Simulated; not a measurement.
## Data sheet: BAs (DFT)

BAs:
```
CELL_PARAMETERS angstrom
      0.00000     2.39123     2.39123
      2.39123     0.00000     2.39123
      2.39123     2.39123     0.00000
ATOMIC_POSITIONS crystal
  B  0.75000 0.75000 0.75000
  As 0.00000 0.00000 0.00000
```

Space group F-43m (No. 216), zinc blende; conventional cell a = b = c = 4.782 Å, α = β = γ = 90.00°.

Method: plane-wave PAW r²SCAN. Structure relaxed to zero pressure with the same functional. Other levels are named where they apply.

**Cell and energy**

| Property | Value |
|---|---|
| Volume per atom | 13.67 Å³ |
| Density | 5.21 g/cm³ |

**Electronic structure**

| Quantity | Result |
|---|---|
| Band gap | 1.37 eV (indirect) |
| Valence-band maximum | at Γ |
| Conduction-band minimum | on the Γ–X line, 79 % of the way from Γ (6 equivalent valleys) |
| Smallest direct gap on the standard path | 3.44 eV |
| Electron effective mass | 0.21, 0.21, 1.1 mₑ (principal values) |
| Hole effective mass, band 1 of 3 at the edge | 0.22 along [100], 1.7 along [110], 0.52 along [111] (mₑ) |
| Hole effective mass, band 2 of 3 at the edge | 0.22 along [100], 0.22 along [110], 0.52 along [111] (mₑ) |
| Hole effective mass, band 3 of 3 at the edge | 0.21 along [100], 0.11 along [110], 0.099 along [111] (mₑ) |
| HSE06 gap on the r²SCAN cell | 1.83 eV |
| Gap with spin–orbit coupling | 1.31 eV |

**Mechanics**

| Quantity | Result |
|---|---|
| Bulk modulus (Birch–Murnaghan fit) | 141 GPa |
| Pressure derivative B′ | 4.1 |
| Elastic constants (relaxed ions, GPa) | C11 = 290, C12 = 66.8, C44 = 158 |
| Mechanical stability | stable (all eigenvalues of C positive) |
| Hill bulk and shear moduli | 141 and 137 GPa |
| Young's modulus | 311 GPa |
| Poisson's ratio | 0.13 |
| Debye temperature from the elastic constants | 701 K |
| Piezoelectric stress constants (proper, relaxed ions, C/m²) | e14 = e25 = e36 = -0.19 |

**Dielectric response**

| Item | Result |
|---|---|
| Electronic dielectric constant ε∞ (DFPT) | 9.31 |
| Static dielectric constant ε0 (ions relaxed, cell fixed) | 9.37 |
| Born charges (a third of the trace) | B -0.37, As +0.37 e |
| Largest static χ(2) component | 26 pm/V |

**Phonons**

| Property | Value |
|---|---|
| Highest zone-centre frequency (without LO–TO term) | 698 cm⁻¹ |
| Zone-centre stability | no imaginary mode at Γ |
| Dynamical stability on the path | stable (no imaginary branch) |
| Zero-point energy | 81.8 meV/atom |
| Vibrational entropy at 300 K | 15.5 J/(K·mol of atoms) |

**Charges**

| Quantity | Value |
|---|---|
| Bader charges | B +0.21, As -0.21 e |

Measured values beside these (the calculation is for a static lattice, so differences also hold thermal and zero-point effects unless the basis says static lattice):

```tsv
quantity	measured	r²SCAN	basis and source
gap (eV)	1.82	1.37 (1.31 with spin–orbit coupling); HSE06 1.83	indirect, absorption edge; room temperature; sources disagree; as given in Joon Sang Kang, Man Li, Huan Wu et al., Applied Physics Letters (2019), arXiv:1911.11281
a (Å)	4.777	4.782	room temperature; as given in M J Lucero, T M Henderson, G E Scuseria, Journal of Physics Condensed Matter (2012), arXiv:1111.4515
B₀ (GPa)	142	141	temperature not stated; as given in PMC11618452 (zinc blende boron arsenide), quoting Tian et al.
C11 (GPa)	285	290	room temperature; as given in Joon Sang Kang, Man Li, Huan Wu et al., Applied Physics Letters (2019), arXiv:1911.11281
C12 (GPa)	79.5	66.8	room temperature; as given in Joon Sang Kang, Man Li, Huan Wu et al., Applied Physics Letters (2019), arXiv:1911.11281
C44 (GPa)	149	158	room temperature; sources disagree; as given in Joon Sang Kang, Man Li, Huan Wu et al., Applied Physics Letters (2019), arXiv:1911.11281
```

The cell was relaxed with r²SCAN under the symmetry of its start. Signs of piezoelectric constants follow the polarity of the cell as given. Spin–orbit coupling is left out wherever it is not named.

Potentials: the earlier of the program's two PAW sets. The files were generated under PBE; for other functionals the program regenerates the frozen cores, and for LDA and PBEsol the local potential too.
